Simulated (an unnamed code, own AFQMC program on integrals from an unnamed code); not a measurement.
# CH4Si (singlet): AFQMC on the coupled-cluster ladder at distance Si1–C2 = 1.679 Å, 6-31G

How near does AFQMC come to the top of the ladder for CH4Si (singlet)?

The runs use the unnamed code, Gaussian basis, and an in-house AFQMC program on its integrals; all values are calculated; 6-31G, frozen cores.

To be run: PBE (unrestricted); r2SCAN (unrestricted); PBE0 (unrestricted); B3LYP (unrestricted); wB97M-V (unrestricted); B2PLYP (unrestricted); CCSD(T) on RHF; CCSDT(Q) on RHF; Phaseless AFQMC, CISD trial on RHF; Phaseless AFQMC, single-determinant trial on RHF; Free-projection AFQMC, CISD trial on RHF; Phaseless AFQMC, CID trial on RHF; UHF; CCSD(T) on UHF; CCSDT(Q) on UHF; Phaseless AFQMC, CISD trial on UHF; Free-projection AFQMC, CISD trial on UHF.

7 further runs of the same task are left out: 7 that didn't finish.

## Step 1: The system

The geometry derives from a PBE0/def2-TZVP stationary point (not a proven minimum). One bond is set to the value named and the two fragments are kept rigid.

6 atoms, charge 0, spin multiplicity 1.

Atoms are counted from 1 here; the program's logs count them from 0.

Bond lengths: Si1–C2 1.679 Å, Si1–H3 1.493 Å, Si1–H4 1.491 Å, Si1–H5 1.491 Å, C2–H6 1.105 Å. Angles: C2–Si1–H3 123.0°, C2–Si1–H4 102.9°, C2–Si1–H5 102.9°, H3–Si1–H4 109.1°, H3–Si1–H5 109.1°, H4–Si1–H5 109.2°, Si1–C2–H6 114.3°.

## Step 2: PBE (unrestricted)

The input, in.yaml:

```yaml
crystal:
  periodic: [false, false, false]
  atoms:
    - {symbol: Si, position_ang: [0.000000, 0.025821, 0.471502]}
    - {symbol: C, position_ang: [0.000000, -0.119796, -1.201172]}
    - {symbol: H, position_ang: [0.000000, 1.343598, 1.172331]}
    - {symbol: H, position_ang: [1.215343, -0.739907, 0.872142]}
    - {symbol: H, position_ang: [-1.215343, -0.739907, 0.872142]}
    - {symbol: H, position_ang: [0.000000, 0.844220, -1.741401]}
basis:
  gaussian: {orbitals: 6-31G}
magnetization: {spin_polarized: true, initial_magnetization: 0}
hamiltonian: {xc: {name: PBE}}
output: {orbitals: {seedname: orbitals}}
```

Command:

```bash
> dft run in.yaml --threads 1 --pin off --events-out ev --progress --plain --max-ram 1382MiB
```

What it wrote:

```text
Functional definition: PBE
  name "PBE"
  cite "Perdew, Burke & Ernzerhof, Phys. Rev. Lett. 77, 3865 (1996) doi:10.1103/PhysRevLett.77.3865"
  parent pbe
  parameter kappa = 0.804
  parameter beta = 0.06672455060314922
  exchange = pbe_x(kappa = kappa, mu = beta*pi^2/3)
  correlation = pbe_c(beta = beta)
395 factors; integrals over basis functions are off by at most 2.7e-4 eV
mean field evaluation 1: about -8963.9466 eV, gradient 2.1e1 eV
mean field evaluation 2: about -8954.1135 eV, gradient 3.7e1 eV
mean field evaluation 4: about -8963.2023 eV, gradient 8.5e0 eV
mean field evaluation 8: about -8966.6152 eV, gradient 2.2e-1 eV
mean field evaluation 16: about -8966.6156 eV, gradient 3.1e-4 eV
mean field evaluation 32: about -8966.5628 eV, gradient 1.7e0 eV
mean field evaluation 64: about -8965.3386 eV, gradient 4.8e0 eV
mean field -8967.08309117 eV, -329.5342254931 hartree, gradient 1.5e-5 eV, S^2 0.791867; 5 other end points of the search recorded, 0 dependent functions left out
reference -8967.08312024 eV, -329.5342265616 hartree; 12, 12 occupied and 18, 18 virtual orbitals, 395 factors
Total energy: -8967.08312024 eV, -329.5342265616 hartree
```

Wall time 1.5 s (1 thread of Intel Xeon 6975P-C (Granite Rapids), shared host).

From the report: ⟨S²⟩ of the determinant 0.792 (pure singlet: 0.00). The determinant is far from a pure spin state, so its energy mixes those of several spin states (harmless only where they are near-degenerate, as at dissociation).

## Step 3: r2SCAN (unrestricted)

Edit in.yaml of step 2 so:

```diff
@@ -12,3 +12,2 @@
 magnetization: {spin_polarized: true, initial_magnetization: 0}
-hamiltonian: {xc: {name: PBE}}
-output: {orbitals: {seedname: orbitals}}
+hamiltonian: {xc: {name: r2SCAN}}
```

Launched as before.

What it wrote, cut to the lines that bear on the results:

```text
Functional definition: r2SCAN
  name "r2SCAN"
  cite "Furness, Kaplan, Ning, Perdew & Sun, J. Phys. Chem. Lett. 11, 8208 (2020) doi:10.1021/acs.jpclett.0c02405"
  cite "Furness, Kaplan, Ning, Perdew & Sun, J. Phys. Chem. Lett. 11, 9248 (2020) doi:10.1021/acs.jpclett.0c03077"
  parent r2scan
[...]
395 factors; integrals over basis functions are off by at most 2.7e-4 eV
[...]
mean field -8971.47302183 eV, -329.6955524693 hartree, gradient 2.3e-5 eV, S^2 0.840175; 6 other end points of the search recorded, 0 dependent functions left out
reference -8971.47303089 eV, -329.6955528023 hartree; 12, 12 occupied and 18, 18 virtual orbitals, 395 factors
Total energy: -8971.47303089 eV, -329.6955528023 hartree
```

Wall time 3.2 s (1 thread of Intel Xeon 6975P-C (Granite Rapids), shared host).

From the report: ⟨S²⟩ of the determinant 0.840 (pure singlet: 0.00). The determinant is far from a pure spin state, so its energy mixes those of several spin states (harmless only where they are near-degenerate, as at dissociation).

## Step 4: PBE0 (unrestricted)

Edit in.yaml of step 3 so:

```diff
@@ -12,2 +12,3 @@
 magnetization: {spin_polarized: true, initial_magnetization: 0}
-hamiltonian: {xc: {name: r2SCAN}}
+hamiltonian: {xc: {name: PBE0}}
+output: {orbitals: {seedname: orbitals}}
```

Launched as before.

What it wrote, cut to the lines that bear on the results:

```text
Functional definition: PBE0
  name "PBE0"
  cite "Adamo & Barone, J. Chem. Phys. 110, 6158 (1999) doi:10.1063/1.478522"
  cite "Perdew, Burke & Ernzerhof, Phys. Rev. Lett. 77, 3865 (1996) doi:10.1103/PhysRevLett.77.3865"
  parent pbe
[...]
395 factors; integrals over basis functions are off by at most 2.7e-4 eV
[...]
mean field -8968.03085218 eV, -329.5690550678 hartree, gradient 1.5e-5 eV, S^2 0.811272; 4 other end points of the search recorded, 0 dependent functions left out
reference -8968.03087343 eV, -329.5690558488 hartree; 12, 12 occupied and 18, 18 virtual orbitals, 395 factors
Total energy: -8968.03087343 eV, -329.5690558488 hartree
```

Wall time 1.3 s (1 thread of Intel Xeon 6975P-C (Granite Rapids), shared host).

From the report: ⟨S²⟩ of the determinant 0.811 (pure singlet: 0.00). The determinant is far from a pure spin state, so its energy mixes those of several spin states (harmless only where they are near-degenerate, as at dissociation).

## Step 5: B3LYP (unrestricted)

Edit in.yaml of step 4 so:

```diff
@@ -12,3 +12,2 @@
 magnetization: {spin_polarized: true, initial_magnetization: 0}
-hamiltonian: {xc: {name: PBE0}}
-output: {orbitals: {seedname: orbitals}}
+hamiltonian: {xc: {name: B3LYP}}
```

The command is unchanged.

What it wrote, cut to the lines that bear on the results:

```text
Functional definition: B3LYP
  name "B3LYP"
  cite "Stephens, Devlin, Chabalowski & Frisch, J. Phys. Chem. 98, 11623 (1994) doi:10.1021/j100096a001"
  cite "Becke, Phys. Rev. A 38, 3098 (1988) doi:10.1103/PhysRevA.38.3098"
  cite "Lee, Yang & Parr, Phys. Rev. B 37, 785 (1988) doi:10.1103/PhysRevB.37.785"
  cite "Vosko, Wilk & Nusair, Can. J. Phys. 58, 1200 (1980) doi:10.1139/p80-159"
[...]
395 factors; integrals over basis functions are off by at most 2.7e-4 eV
[...]
mean field -8973.52997327 eV, -329.7711440405 hartree, gradient 8.7e-6 eV, S^2 0.774646; 4 other end points of the search recorded, 0 dependent functions left out
reference -8973.53017087 eV, -329.7711513023 hartree; 12, 12 occupied and 18, 18 virtual orbitals, 395 factors
Total energy: -8973.53017087 eV, -329.7711513023 hartree
```

Wall time 1.2 s (1 thread of Intel Xeon 6975P-C (Granite Rapids), shared host).

From the report: ⟨S²⟩ of the determinant 0.775 (pure singlet: 0.00). The determinant is far from a pure spin state, so its energy mixes those of several spin states (harmless only where they are near-degenerate, as at dissociation).

## Step 6: wB97M-V (unrestricted)

Edit in.yaml of step 5 so:

```diff
@@ -12,2 +12,3 @@
 magnetization: {spin_polarized: true, initial_magnetization: 0}
-hamiltonian: {xc: {name: B3LYP}}
+hamiltonian: {xc: {name: wB97M-V}}
+output: {orbitals: {seedname: orbitals}}
```

Launched as before.

What it wrote, cut to the lines that bear on the results:

```text
Functional definition: wB97M-V
  name "wB97M-V"
  cite "Mardirossian & Head-Gordon, J. Chem. Phys. 144, 214110 (2016) doi:10.1063/1.4952647"
  cite "Becke, J. Chem. Phys. 107, 8554 (1997) doi:10.1063/1.475007"
  cite "Vydrov & Van Voorhis, J. Chem. Phys. 133, 244103 (2010) doi:10.1063/1.3521275"
  # Of w^i u^j: cxij and so on, Table III.
[...]
  gx(w, u) = 1 - cx + cx01*u + cx10*w
  gss(w, u) = css00 + css04*u^4 + css10*w + css20*w^2 + css43*w^4*u^3
  gos(w, u) = cos00 + cos10*w + (cos20 + cos21*u)*w^2 + (cos60 + cos61*u)*w^6
[...]
      + integral(e_c_pw_mod_opposite_spin*gos(b97_w_opposite, b97_u_opposite)) + vv10(b, c)
395 factors; integrals over basis functions are off by at most 2.7e-4 eV
155 factors; integrals over basis functions are off by at most 4.0e-6 eV
[...]
mean field -8971.21285735 eV, -329.6859916010 hartree, gradient 2.5e-5 eV, S^2 0.692528; 4 other end points of the search recorded, 0 dependent functions left out
reference -8971.21289126 eV, -329.6859928474 hartree; 12, 12 occupied and 18, 18 virtual orbitals, 395 factors
Total energy: -8971.21289126 eV, -329.6859928474 hartree
```

Wall time 5.5 s (1 thread of Intel Xeon 6975P-C (Granite Rapids), shared host).

From the report: ⟨S²⟩ of the determinant 0.693 (pure singlet: 0.00). The determinant is far from a pure spin state, so its energy mixes those of several spin states (harmless only where they are near-degenerate, as at dissociation).

## Step 7: B2PLYP (unrestricted)

Edit in.yaml of step 6 so:

```diff
@@ -12,3 +12,3 @@
 magnetization: {spin_polarized: true, initial_magnetization: 0}
-hamiltonian: {xc: {name: wB97M-V}}
-output: {orbitals: {seedname: orbitals}}
+hamiltonian: {xc: {name: B2PLYP}}
+correlation: {electrons: outside_noble_gas}
```

The command is unchanged.

What it wrote, cut to the lines that bear on the results:

```text
Functional definition: B2PLYP
  name "B2PLYP"
  cite "Grimme, J. Chem. Phys. 124, 034108 (2006) doi:10.1063/1.2148954"
  cite "Becke, Phys. Rev. A 38, 3098 (1988) doi:10.1103/PhysRevA.38.3098"
  cite "Lee, Yang & Parr, Phys. Rev. B 37, 785 (1988) doi:10.1103/PhysRevB.37.785"
[...]
395 factors; integrals over basis functions are off by at most 2.7e-4 eV
[...]
mean field -8965.84650972 eV, -329.4887819631 hartree, gradient 1.6e-6 eV, S^2 0.811817; 5 other end points of the search recorded, 0 dependent functions left out
6 core orbitals not correlated: weight in the atoms' cores, before any rotation towards them, 1.000 or more for the frozen orbitals, at most 0.000 for the correlated occupied ones
reference -8965.84663361 eV, -329.4887865162 hartree; 6, 6 occupied and 18, 18 virtual orbitals, 395 factors
second order -3.83426107 eV of doubles, -0.00000000 eV of singles
Total energy: -8966.88188410 eV, -329.5268312699 hartree
```

Run time: 1.3 s. Hardware: 1 thread of Intel Xeon 6975P-C (Granite Rapids), shared host.

From the report: ⟨S²⟩ of the determinant 0.812 (pure singlet: 0.00). The determinant is far from a pure spin state, so its energy mixes those of several spin states (harmless only where they are near-degenerate, as at dissociation).

## Step 8: CCSD(T) on RHF

Edit in.yaml of step 7 so:

```diff
@@ -11,4 +11,3 @@
   gaussian: {orbitals: 6-31G}
-magnetization: {spin_polarized: true, initial_magnetization: 0}
-hamiltonian: {xc: {name: B2PLYP}}
-correlation: {electrons: outside_noble_gas}
+magnetization: {spin_polarized: false}
+correlation: {method: ccsd_t, electrons: outside_noble_gas, hamiltonian_folder: ham}
```

The command is unchanged.

What it wrote, cut to the lines that bear on the results:

```text
Functional definition: HF
  name "HF"
  cite "Fock, Z. Phys. 61, 126 (1930) doi:10.1007/BF01340294"
  parent pbe
[...]
395 factors; integrals over basis functions are off by at most 2.7e-4 eV
[...]
mean field -8948.50239765 eV, -328.8513976009 hartree, gradient 1.7e-6 eV, S^2 0.000000; 1 other end points of the search recorded, 0 dependent functions left out; unrestricted orbitals would lower it
determinant -8948.50239765 eV, -328.8513976009 hartree, with singles and doubles -8952.74317657 eV, -329.0072433516 hartree
determinant -8945.82173262 eV, -328.7528849782 hartree, with singles and doubles -8949.79205176 eV, -328.8987915152 hartree
6 core orbitals not correlated: weight in the atoms' cores, before any rotation towards them, 1.000 or more for the frozen orbitals, at most 0.000 for the correlated occupied ones
reference -8948.50239765 eV, -328.8513976009 hartree; 6, 6 occupied and 18, 18 virtual orbitals, 395 factors
second order -3.24022811 eV of doubles, -0.00000000 eV of singles
cycle   1  -4.24201815 eV  change   -1.2e-3 eV  update   2.6e-3
[...]
cycle   8  -4.24538959 eV  change    1.3e-5 eV  update   5.8e-6
perturbative correction -0.09932443 eV, -0.0036501055 hartree
Total energy: -8952.84711168 eV, -329.0110628964 hartree
```

Run time: 0.3 s. Hardware: 1 thread of Intel Xeon 6975P-C (Granite Rapids), shared host.

From the report: correlation -4.3447 eV; T1 0.017; largest double amplitude 0.13.

This run also writes the integrals to the folder ham.

## Step 9: CCSDT(Q) on RHF

Edit in.yaml of step 8 so:

```diff
@@ -12,2 +12,2 @@
 magnetization: {spin_polarized: false}
-correlation: {method: ccsd_t, electrons: outside_noble_gas, hamiltonian_folder: ham}
+correlation: {method: ccsdt_q, electrons: outside_noble_gas}
```

Same command.

What it wrote, cut to the lines that bear on the results:

```text
Functional definition: HF
  name "HF"
  cite "Fock, Z. Phys. 61, 126 (1930) doi:10.1007/BF01340294"
  parent pbe
[...]
699 factors; integrals over basis functions are off by at most 1.1e-7 eV
[...]
mean field -8948.50258202 eV, -328.8514043764 hartree, gradient 1.7e-6 eV, S^2 0.000000; 1 other end points of the search recorded, 0 dependent functions left out; unrestricted orbitals would lower it
determinant -8948.50258202 eV, -328.8514043764 hartree, with singles and doubles -8952.74336563 eV, -329.0072502996 hartree
determinant -8945.82193769 eV, -328.7528925143 hartree, with singles and doubles -8949.79226203 eV, -328.8987992427 hartree
6 core orbitals not correlated: weight in the atoms' cores, before any rotation towards them, 1.000 or more for the frozen orbitals, at most 0.000 for the correlated occupied ones
reference -8948.50258202 eV, -328.8514043764 hartree; 6, 6 occupied and 18, 18 virtual orbitals, 699 factors
second order -3.24026968 eV of doubles, -0.00000000 eV of singles
cycle   1  -3.86259959 eV  change   -6.2e-1 eV  update   7.9e-2
[...]
cycle  23  -4.37527297 eV  change   -3.3e-7 eV  update   3.4e-7
perturbative correction -0.00605378 eV, -0.0002224724 hartree
Total energy: -8952.88390877 eV, -329.0124151647 hartree
```

Wall time 1.2 s (1 thread of Intel Xeon 6975P-C (Granite Rapids), shared host).

From the report: correlation -4.3813 eV; T1 0.018; largest double amplitude 0.18.

## Step 10: Phaseless AFQMC, CISD trial on RHF

It reads the integrals that the CCSD(T) run on this determinant wrote.

Command:

```bash
> afqmc ham --method phaseless --trial cisd --walkers 180 --populations 1 --least-time 40 --time-step 0.005 --steps-per-block 50 --equilibration-blocks 28 --max-blocks 300 --target-error 0.00042 --factor-cut 1e-05 --seed 7761 --release-times 0.24,0.51,0.99,1.62,2.4 --release-step 0.03 --release-every 4 --taylor-order 6
```

What it wrote:

```text
orbitals 24  electrons 6 6  factors 178 of 395
reference energy -328.85139760 Eh
CCSD correlation -0.15601511 Eh in 13 cycles, weight of the determinant in the CISD state 0.8839
energy of the start -329.007413 Eh
 block  time / (1/Eh)  mean weight  energy / Eh
     1     0.250  1.0000  -329.005423
     2     0.500  0.9997  -329.005776
     3     0.750  1.0001  -329.006869
     4     1.000  1.0005  -329.009457
     5     1.250  0.9993  -329.008433
     6     1.500  1.0003  -329.008325
     7     1.750  1.0005  -329.009594
     8     2.000  1.0000  -329.009834
     9     2.250  0.9995  -329.009827
    10     2.500  0.9995  -329.008936
    13     3.250  1.0005  -329.008999
    17     4.250  1.0004  -329.010725
    21     5.250  1.0008  -329.009192
    25     6.250  1.0002  -329.010719
    29     7.250  1.0005  -329.018495
    33     8.250  0.9996  -329.010876
    37     9.250  1.0007  -329.009302
    41    10.250  0.9998  -329.013927
    45    11.250  0.9991  -329.013721
    49    12.250  0.9994  -329.012639
    53    13.250  0.9991  -329.009381
    57    14.250  1.0002  -329.011161
    61    15.250  0.9998  -329.012323
    65    16.250  1.0003  -329.010743
    69    17.250  0.9995  -329.008965
    73    18.250  1.0011  -329.013454
    77    19.250  1.0008  -329.018490
    81    20.250  0.9988  -329.009816
    85    21.250  1.0008  -329.012799
    89    22.250  1.0003  -329.013918
    93    23.250  0.9991  -329.011388
    97    24.250  1.0002  -329.018023
   101    25.250  1.0006  -329.014265
   105    26.250  1.0011  -329.013990
   109    27.250  0.9996  -329.014083
   113    28.250  0.9999  -329.013565
   117    29.250  1.0006  -329.009009
   121    30.250  1.0002  -329.012043
   125    31.250  0.9998  -329.014343
   129    32.250  1.0001  -329.013349
   133    33.250  0.9995  -329.011085
   137    34.250  0.9997  -329.015759
   141    35.250  1.0008  -329.014225
   145    36.250  1.0000  -329.011730
   149    37.250  0.9997  -329.016780
   153    38.250  1.0001  -329.016443
   157    39.250  0.9996  -329.014292
   161    40.250  1.0000  -329.012860
   165    41.250  1.0005  -329.010273
   169    42.250  0.9996  -329.012745
   173    43.250  1.0016  -329.011932
   177    44.250  1.0003  -329.011819
   181    45.250  1.0005  -329.010142
   185    46.250  1.0005  -329.017365
blocks merged  error / Eh  count
     1  0.000195  160
     2  0.000239  80
     4  0.000274  40
     8  0.000279  20
    16  0.000313  10
released: time / (1/Eh)  energy / Eh  error  mean overlap
  0.24  -329.013194  0.000303  1.0009
  0.51  -329.013150  0.000331  1.0008
  0.99  -329.012933  0.000244  0.9973
  1.62  -329.011975  0.000354  1.0029
  2.40  -329.012830  0.000420  1.0024
energy -329.013269 +/- 0.000279 Eh
```

Energy -8952.9071 ± 0.0076 eV. Caveats: constraint bias not in the error.

## Step 11: Phaseless AFQMC, single-determinant trial on RHF

It reads the integrals that the CCSD(T) run on this determinant wrote.

Command:

```bash
> afqmc ham --method phaseless --trial hf --walkers 360 --populations 1 --least-time 40 --time-step 0.005 --steps-per-block 20 --equilibration-blocks 112 --max-blocks 600 --target-error 0.00126 --factor-cut 1e-05 --seed 2621 --taylor-order 6
```

What it wrote:

```text
orbitals 24  electrons 6 6  factors 178 of 395
reference energy -328.85139760 Eh
CCSD correlation -0.15601511 Eh in 13 cycles, weight of the determinant in the CISD state 0.8839
energy of the start -328.851398 Eh
 block  time / (1/Eh)  mean weight  energy / Eh
     1     0.100  1.0001  -328.875506
     2     0.200  1.0008  -328.896383
     3     0.300  1.0007  -328.913890
     4     0.400  1.0008  -328.930877
     5     0.500  1.0005  -328.940156
     6     0.600  1.0005  -328.948351
     7     0.700  1.0007  -328.962182
     8     0.800  1.0001  -328.969030
     9     0.900  1.0008  -328.969267
    10     1.000  1.0003  -328.973600
    18     1.800  1.0006  -328.993560
    35     3.500  1.0008  -329.007018
    52     5.200  0.9996  -329.010314
    69     6.900  1.0011  -329.015379
    86     8.600  0.9991  -329.014041
   103    10.300  1.0005  -329.021850
   120    12.000  0.9991  -329.010163
   137    13.700  0.9995  -329.004111
   154    15.400  0.9998  -329.005790
   171    17.100  1.0005  -329.004245
   188    18.800  0.9991  -329.007947
   205    20.500  1.0008  -329.015199
   222    22.200  0.9996  -329.013236
   239    23.900  0.9992  -329.023734
   256    25.600  0.9993  -329.023185
   273    27.300  1.0000  -329.004707
   290    29.000  0.9997  -329.017705
   307    30.700  1.0003  -329.007273
   324    32.400  1.0001  -329.023990
   341    34.100  1.0012  -329.031085
   358    35.800  0.9990  -329.034895
   375    37.500  0.9998  -329.021433
   392    39.200  0.9997  -329.012784
   409    40.900  1.0003  -329.043972
   426    42.600  0.9991  -329.053302
   443    44.300  1.0000  -329.030102
   460    46.000  1.0005  -329.023976
   477    47.700  0.9976  -329.022688
   494    49.400  0.9997  -329.014015
   511    51.100  0.9997  -329.031413
   528    52.800  0.9997  -329.024578
   545    54.500  0.9997  -329.010675
   562    56.200  1.0009  -329.033207
   579    57.900  1.0005  -329.011813
   596    59.600  0.9997  -329.019161
   613    61.300  0.9998  -329.028899
   630    63.000  1.0003  -329.020614
   647    64.700  0.9994  -329.010891
   664    66.400  0.9993  -329.012006
   681    68.100  1.0009  -329.016448
   698    69.800  1.0002  -329.022293
blocks merged  error / Eh  count
     1  0.000476  600
     2  0.000639  300
     4  0.000839  150
     8  0.001088  75
    16  0.001365  37
    32  0.001689  18
    64  0.002147  9
energy -329.019254 +/- 0.001689 Eh
```

Energy -8953.0700 ± 0.0460 eV. Caveats: constraint bias not in the error. The error still grows with block length (0.0371 to 0.0584 eV), so the bar may be too small.

## Step 12: Free-projection AFQMC, CISD trial on RHF

It reads the integrals that the CCSD(T) run on this determinant wrote.

Command:

```bash
> afqmc ham --method free --trial cisd --walkers 180 --time-step 0.03 --max-blocks 80 --target-error 0.00042 --factor-cut 1e-05 --seed 5171 --times 0,0.21,0.42,0.81,1.2,1.8,2.4,3 --taylor-order 8
```

What it wrote:

```text
orbitals 24  electrons 6 6  factors 178 of 395
reference energy -328.85139760 Eh
CCSD correlation -0.15601511 Eh in 13 cycles, weight of the determinant in the CISD state 0.8839
repeat  energy at the last time / Eh  error
    10  -329.011400  0.000358
    20  -329.011709  0.000344
    30  -329.012022  0.000345
time / (1/Eh)  energy / Eh  error  mean overlap
  0.00  -329.007538  0.000162  1.1344
  0.21  -329.009342  0.000150  1.1326
  0.42  -329.010524  0.000170  1.1224
  0.81  -329.011244  0.000171  1.1280
  1.20  -329.011553  0.000196  1.1284
  1.80  -329.011656  0.000195  1.1397
  2.40  -329.011689  0.000198  1.1582
  3.00  -329.011966  0.000336  1.1724
energy -329.011966 +/- 0.000336 Eh
```

Energy -8952.8717 ± 0.0091 eV. Caveats: remainder of the start not in the error.

(Continued in part 2 of 2.)
